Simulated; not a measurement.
Ladder of methods for the bulk modulus of rock-salt TiN

Reference value: 288 GPa (measured, temperature not stated, not corrected to a static lattice; as tabulated in Krasnenko and Brik (2013), arXiv:1306.3139).

Q: What do LDA, PBE, r²SCAN, HSE06, Hartree–Fock give, and how far is each from the reference?

A: 
```json
[
 {"level (code)": "LDA", "value (GPa)": "320", "cell (Å³/atom)": "9.08", "difference (%)": "+11.1"},
 {"level (code)": "PBE", "value (GPa)": "277", "cell (Å³/atom)": "9.58", "difference (%)": "-3.8"},
 {"level (code)": "r²SCAN", "value (GPa)": "295", "cell (Å³/atom)": "9.48", "difference (%)": "+2.4"},
 {"level (code)": "HSE06", "value (GPa)": "312", "cell (Å³/atom)": "9.31", "difference (%)": "+8.3"},
 {"level (code)": "Hartree–Fock", "value (GPa)": "336", "cell (Å³/atom)": "9.48", "difference (%)": "+16.7"}
]
```

The reference's temperature isn't stated, so close values are not ranked against it.

The reference isn't brought to a static lattice, while the calculations are for one, so the differences are not the levels' errors alone. A static lattice is as a rule stiffer than a warm one, by over a tenth in soft solids. The crystal itself was run without spin with LDA, PBE, r²SCAN, HSE06, Hartree–Fock; a magnetic state was not tried in these runs. HSE06, Hartree–Fock: the run has no spin polarisation, so it can have missed a magnetic state. Each level is taken at its own relaxed cell. Cutoffs and k meshes differ between the levels. The program's density-functional and Hartree–Fock values are scalar-relativistic unless marked +SOC, with PAW data made under PBE.

Differences are worked out from the printed values.

The program is a first-principles code.
